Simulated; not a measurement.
# C₄H₇NO: a spread of methods and bases

Aim: run C₄H₇NO under a spread of inputs, and see what each costs and gives.

Computed with an electronic-structure code, Gaussian basis. Level: the settings change from run to run.

**1. The molecule**

The structure was relaxed beforehand with PBE0-D4 in a triple-zeta def2 set.

SMILES `COCCC#N`, 13 atoms, charge 0, spin multiplicity 1.

Atoms are counted from 1 here; the program's logs count them from 0.

Bond lengths: C1–O2 1.403 Å, C1–H7 1.089 Å, C1–H8 1.098 Å, C1–H9 1.099 Å, O2–C3 1.396 Å, C3–C4 1.519 Å, C3–H10 1.100 Å, C3–H11 1.101 Å, C4–C5 1.454 Å, C4–H12 1.093 Å, C4–H13 1.093 Å, C5–N6 1.149 Å. Angles: O2–C1–H7 107.4°, O2–C1–H8 111.4°, O2–C1–H9 111.5°, H7–C1–H8 109.0°, H7–C1–H9 109.0°, H8–C1–H9 108.6°, C1–O2–C3 112.7°, O2–C3–C4 108.3°, O2–C3–H10 111.0°, O2–C3–H11 110.9°, C4–C3–H10 110.1°, C4–C3–H11 108.8°, H10–C3–H11 107.7°, C3–C4–C5 112.6°, C3–C4–H12 109.7°, C3–C4–H13 109.4°, C5–C4–H12 108.5°, C5–C4–H13 108.8° and more.

**2. PBE0-DH/def2-mTZVPP**

Options: density fitting with cc-pVTZ-jkfit.

Input file in.yaml:

```yaml
crystal:
  periodic: [false, false, false]
  atoms:
    - {symbol: C, position_ang: [-0.098609, -2.026722, 0.351454]}
    - {symbol: O, position_ang: [-0.530060, -0.760280, -0.069968]}
    - {symbol: C, position_ang: [0.524909, 0.136391, -0.244470]}
    - {symbol: C, position_ang: [-0.056828, 1.495405, -0.592537]}
    - {symbol: C, position_ang: [-0.804513, 2.080937, 0.508969]}
    - {symbol: N, position_ang: [-1.375918, 2.551052, 1.388099]}
    - {symbol: H, position_ang: [-0.983990, -2.651449, 0.463597]}
    - {symbol: H, position_ang: [0.423798, -1.970683, 1.315611]}
    - {symbol: H, position_ang: [0.573859, -2.488222, -0.384760]}
    - {symbol: H, position_ang: [1.134918, 0.208355, 0.667744]}
    - {symbol: H, position_ang: [1.184569, -0.187769, -1.063728]}
    - {symbol: H, position_ang: [0.748169, 2.181762, -0.868794]}
    - {symbol: H, position_ang: [-0.719806, 1.396522, -1.456218]}
basis:
  gaussian: {orbitals: def2-mTZVPP, fitting: {mean_field: cc-pVTZ-jkfit}}
hamiltonian: {xc: {name: PBE0-DH}}
```

Command:

```console
$ dft run in.yaml --threads 4 --pin off --events-out ev --progress --plain --max-ram 10444MiB
```

What it wrote:

```text
Functional definition: PBE0-DH
  name "PBE0-DH"
  cite "Brémond & Adamo, J. Chem. Phys. 135, 024106 (2011) doi:10.1063/1.3604569"
  cite "Perdew, Burke & Ernzerhof, Phys. Rev. Lett. 77, 3865 (1996) doi:10.1103/PhysRevLett.77.3865"
  parameter a = 1/2
  parameter c = 1/8
  exchange = (1 - a)*pbe_x + a*exact_x
  correlation = (1 - c)*pbe_c + c*(mp2_os + mp2_ss)
684 factors; integrals over basis functions are off by at most 2.0e-1 eV
mean field evaluation 1: about -7782.0757 eV, gradient 5.0e1 eV
mean field evaluation 2: about -7782.0751 eV, gradient 5.0e1 eV
mean field evaluation 4: about -7786.9936 eV, gradient 1.3e1 eV
mean field evaluation 8: about -7787.3191 eV, gradient 4.9e-2 eV
mean field evaluation 16: about -7787.3192 eV, gradient 1.4e-5 eV
mean field -7787.31923992 eV, -286.1787036325 hartree, gradient 6.9e-6 eV, S^2 0.000000; 0 other end points of the search recorded, 0 dependent functions left out
6 core orbitals not correlated: weight in the atoms' cores, before any rotation towards them, 1.000 or more for the frozen orbitals, at most 0.000 for the correlated occupied ones
reference -7787.31925758 eV, -286.1787042814 hartree; 17, 17 occupied and 136, 136 virtual orbitals, 684 factors
second order -32.13432584 eV of doubles, -0.00000000 eV of singles
Total energy: -7791.33604831 eV, -286.3263186181 hartree
```

It took 1.1 s on 4 threads of Intel Xeon 6975P-C, shared host.

**3. B2PLYP/def2-SVPD**

Set apart from the defaults: charge +1, multiplicity 2.

Changes to in.yaml since step 2:

```diff
@@ -17,3 +17,5 @@
 basis:
-  gaussian: {orbitals: def2-mTZVPP, fitting: {mean_field: cc-pVTZ-jkfit}}
-hamiltonian: {xc: {name: PBE0-DH}}
+  gaussian: {orbitals: def2-SVPD}
+total_charge: 1
+magnetization: {spin_polarized: true, initial_magnetization: 1}
+hamiltonian: {xc: {name: B2PLYP}}
```

The command is unchanged.

What it wrote, cut to the lines that bear on the results:

```text
Functional definition: B2PLYP
  name "B2PLYP"
  cite "Grimme, J. Chem. Phys. 124, 034108 (2006) doi:10.1063/1.2148954"
  cite "Becke, Phys. Rev. A 38, 3098 (1988) doi:10.1103/PhysRevA.38.3098"
  cite "Lee, Yang & Parr, Phys. Rev. B 37, 785 (1988) doi:10.1103/PhysRevB.37.785"
[...]
1780 factors; integrals over basis functions are off by at most 1.1e-3 eV
[...]
mean field -7766.71419965 eV, -285.4214823693 hartree, gradient 5.4e-6 eV, S^2 0.758317; 2 other end points of the search recorded, 0 dependent functions left out
6 core orbitals not correlated: weight in the atoms' cores, before any rotation towards them, 1.000 or more for the frozen orbitals, at most 0.000 for the correlated occupied ones
reference -7766.71437866 eV, -285.4214889477 hartree; 17, 16 occupied and 156, 157 virtual orbitals, 1780 factors
second order -29.69348248 eV of doubles, -0.00000000 eV of singles
Total energy: -7774.73161893 eV, -285.7161170933 hartree
```

Run time: 5 s. Hardware: 4 threads of Intel Xeon 6975P-C, shared host.

⟨S²⟩ 0.758.

**4. SVWN5/x2c-TZVPPall**

Changes to in.yaml since step 3:

```diff
@@ -17,5 +17,4 @@
 basis:
-  gaussian: {orbitals: def2-SVPD}
-total_charge: 1
-magnetization: {spin_polarized: true, initial_magnetization: 1}
-hamiltonian: {xc: {name: B2PLYP}}
+  gaussian: {orbitals: x2c-TZVPPall}
+hamiltonian: {xc: {name: SVWN5}}
+output: {forces: true}
```

Same command.

What it wrote, cut to the lines that bear on the results:

```text
Functional definition: SVWN5
  name "SVWN5"
  cite "Dirac, Proc. Camb. Phil. Soc. 26, 376 (1930) doi:10.1017/S0305004100016108"
  cite "Slater, Phys. Rev. 81, 385 (1951) doi:10.1103/PhysRev.81.385"
  cite "Vosko, Wilk & Nusair, Can. J. Phys. 58, 1200 (1980) doi:10.1139/p80-159"
[...]
1439 factors; their error is unknown
[...]
mean field -7738.73861074 eV, -284.3933984392 hartree, gradient 1.1e-5 eV, S^2 0.000000; 0 other end points of the search recorded, 0 dependent functions left out
[...]
reference -7738.73865118 eV, -284.3933999254 hartree; 23, 23 occupied and 261, 261 virtual orbitals, 1439 factors
Total energy: -7738.73865118 eV, -284.3933999254 hartree
Relativity: scalar
Atom 0 at    -0.098609    -2.026722     0.351454 Å, force    -0.124998     0.502169    -0.168528 eV/Å
Atom 1 at    -0.530060    -0.760280    -0.069968 Å, force     0.116497     0.024018     0.020506 eV/Å
[...]
Atom 3 at    -0.056828     1.495405    -0.592537 Å, force    -0.165550    -0.202631     0.706678 eV/Å
Atom 4 at    -0.804513     2.080937     0.508969 Å, force     0.588690    -0.513512    -0.867655 eV/Å
Atom 5 at    -1.375918     2.551052     1.388099 Å, force    -0.377482     0.310717     0.579684 eV/Å
Atom 6 at    -0.983990    -2.651449     0.463597 Å, force    -0.239688    -0.168642     0.030381 eV/Å
Atom 7 at     0.423798    -1.970683     1.315611 Å, force     0.161977     0.028402     0.277932 eV/Å
Atom 8 at     0.573859    -2.488222    -0.384760 Å, force     0.202601    -0.123070    -0.214002 eV/Å
Atom 9 at     1.134918     0.208355     0.667744 Å, force     0.177778     0.010435     0.297870 eV/Å
Atom 10 at     1.184569    -0.187769    -1.063728 Å, force     0.206061    -0.115923    -0.245735 eV/Å
Atom 11 at     0.748169     2.181762    -0.868794 Å, force     0.229562     0.178749    -0.094590 eV/Å
Atom 12 at    -0.719806     1.396522    -1.456218 Å, force    -0.182349    -0.054832    -0.255706 eV/Å
Dipole moment:     0.637161    -0.489107    -0.561198 e Å
```

It took 1.3 s on 4 threads of Intel Xeon 6975P-C, shared host.

Largest force 1.168 eV/Å, dipole 4.71 D.

**5. PBE-QIDH/pcseg-2**

Changes to in.yaml since step 4:

```diff
@@ -17,4 +17,4 @@
 basis:
-  gaussian: {orbitals: x2c-TZVPPall}
-hamiltonian: {xc: {name: SVWN5}}
+  gaussian: {orbitals: pcseg-2}
+hamiltonian: {xc: {name: PBE-QIDH}}
 output: {forces: true}
```

The command is unchanged.

What it wrote, cut to the lines that bear on the results:

```text
Functional definition: PBE-QIDH
  name "PBE-QIDH"
  cite "Brémond, Sancho-García, Pérez-Jiménez & Adamo, J. Chem. Phys. 141, 031101 (2014) doi:10.1063/1.4890314"
  cite "Perdew, Burke & Ernzerhof, Phys. Rev. Lett. 77, 3865 (1996) doi:10.1103/PhysRevLett.77.3865"
[...]
1643 factors; integrals over basis functions are off by at most 9.8e-4 eV
[...]
mean field -7779.58896527 eV, -285.8946212787 hartree, gradient 4.2e-6 eV, S^2 0.000000; 0 other end points of the search recorded, 0 dependent functions left out
6 core orbitals not correlated: weight in the atoms' cores, before any rotation towards them, 1.000 or more for the frozen orbitals, at most 0.000 for the correlated occupied ones
reference -7779.58898196 eV, -285.8946218923 hartree; 17, 17 occupied and 255, 255 virtual orbitals, 1643 factors
second order -32.97916200 eV of doubles, -0.00000000 eV of singles
[...]
Atom 3 at    -0.056828     1.495405    -0.592537 Å, force     0.068496    -0.012519    -0.215233 eV/Å
Atom 4 at    -0.804513     2.080937     0.508969 Å, force     0.091774    -0.097584    -0.111139 eV/Å
Atom 5 at    -1.375918     2.551052     1.388099 Å, force    -0.059878     0.052233     0.087041 eV/Å
Atom 6 at    -0.983990    -2.651449     0.463597 Å, force     0.194258     0.144109    -0.027314 eV/Å
Atom 7 at     0.423798    -1.970683     1.315611 Å, force    -0.121017     0.008526    -0.217648 eV/Å
Atom 8 at     0.573859    -2.488222    -0.384760 Å, force    -0.154543     0.124007     0.155182 eV/Å
Atom 9 at     1.134918     0.208355     0.667744 Å, force    -0.148740    -0.022396    -0.185846 eV/Å
Atom 10 at     1.184569    -0.187769    -1.063728 Å, force    -0.160039     0.061930     0.179385 eV/Å
Atom 11 at     0.748169     2.181762    -0.868794 Å, force    -0.162950    -0.141540     0.070493 eV/Å
Atom 12 at    -0.719806     1.396522    -1.456218 Å, force     0.137136     0.010863     0.196788 eV/Å
Dipole moment:     0.667064    -0.489531    -0.557758 e Å
```

Run time: 9 s. Hardware: 4 threads of Intel Xeon 6975P-C, shared host; peak memory 0.96 GiB.

Largest force 0.252 eV/Å, dipole 4.79 D.

**6. B3LYP5/def2-mTZVP**

Options: atoms shaken by 0.15 Å, the search for lower states set to off.

Input file in.yaml:

```yaml
crystal:
  periodic: [false, false, false]
  atoms:
    - {symbol: C, position_ang: [0.147872, -2.127437, 0.363276]}
    - {symbol: O, position_ang: [-0.351954, -0.649240, -0.106351]}
    - {symbol: C, position_ang: [0.415384, -0.026250, -0.454613]}
    - {symbol: C, position_ang: [-0.184414, 1.337509, -0.729144]}
    - {symbol: C, position_ang: [-0.752075, 2.230757, 0.422185]}
    - {symbol: N, position_ang: [-1.457820, 2.785444, 1.421274]}
    - {symbol: H, position_ang: [-0.650489, -2.597105, 0.505199]}
    - {symbol: H, position_ang: [0.477136, -1.950545, 1.379469]}
    - {symbol: H, position_ang: [0.596181, -2.550738, -0.061854]}
    - {symbol: H, position_ang: [0.859251, 0.191888, 0.738504]}
    - {symbol: H, position_ang: [1.206004, -0.017742, -1.209531]}
    - {symbol: H, position_ang: [0.669142, 2.188780, -0.950566]}
    - {symbol: H, position_ang: [-0.613697, 1.304025, -1.465577]}
basis:
  gaussian: {orbitals: def2-mTZVP}
hamiltonian: {xc: {name: B3LYP5}}
scf: {lower_state_search: off}
output: {forces: true}
```

Same command.

What it wrote, cut to the lines that bear on the results:

```text
Functional definition: B3LYP5
  name "B3LYP5"
  cite "Stephens, Devlin, Chabalowski & Frisch, J. Phys. Chem. 98, 11623 (1994) doi:10.1021/j100096a001"
  cite "Becke, Phys. Rev. A 38, 3098 (1988) doi:10.1103/PhysRevA.38.3098"
  cite "Lee, Yang & Parr, Phys. Rev. B 37, 785 (1988) doi:10.1103/PhysRevB.37.785"
  cite "Vosko, Wilk & Nusair, Can. J. Phys. 58, 1200 (1980) doi:10.1139/p80-159"
[...]
1319 factors; integrals over basis functions are off by at most 1.0e-3 eV
[...]
mean field -7781.12973299 eV, -285.9512434483 hartree, gradient 8.8e-6 eV, S^2 0.000000; 0 other end points of the search recorded, 0 dependent functions left out
[...]
reference -7781.13001449 eV, -285.9512537931 hartree; 23, 23 occupied and 117, 117 virtual orbitals, 1319 factors
Total energy: -7781.13001449 eV, -285.9512537931 hartree
[...]
Atom 5 at    -1.457820     2.785444     1.421274 Å, force     6.819753    -4.858036    -9.211236 eV/Å
Atom 6 at    -0.650489    -2.597105     0.505199 Å, force    -7.205970    -3.584772     0.784066 eV/Å
Atom 7 at     0.477136    -1.950545     1.379469 Å, force     0.830117     0.449489    -0.039323 eV/Å
Atom 8 at     0.596181    -2.550738    -0.061854 Å, force    21.274294   -17.608304   -20.417739 eV/Å
Atom 9 at     0.859251     0.191888     0.738504 Å, force     2.907711     1.249602    -1.815652 eV/Å
Atom 10 at     1.206004    -0.017742    -1.209531 Å, force     0.424325    -1.593212    -0.718150 eV/Å
Atom 11 at     0.669142     2.188780    -0.950566 Å, force    -1.104505    -2.420276    -0.095214 eV/Å
Atom 12 at    -0.613697     1.304025    -1.465577 Å, force    -9.398042    -0.174752   -13.691362 eV/Å
Dipole moment:     0.415062    -1.058652    -0.649210 e Å
Checks for a lower state left out: stability, starts, cluster_reference, orbital_swaps, neighbouring_geometries, increment
```

Wall time 0.95 s (4 threads of Intel Xeon 6975P-C, shared host).

Largest force 38.561 eV/Å, dipole 6.29 D.

(Continued in part 2 of 2.)
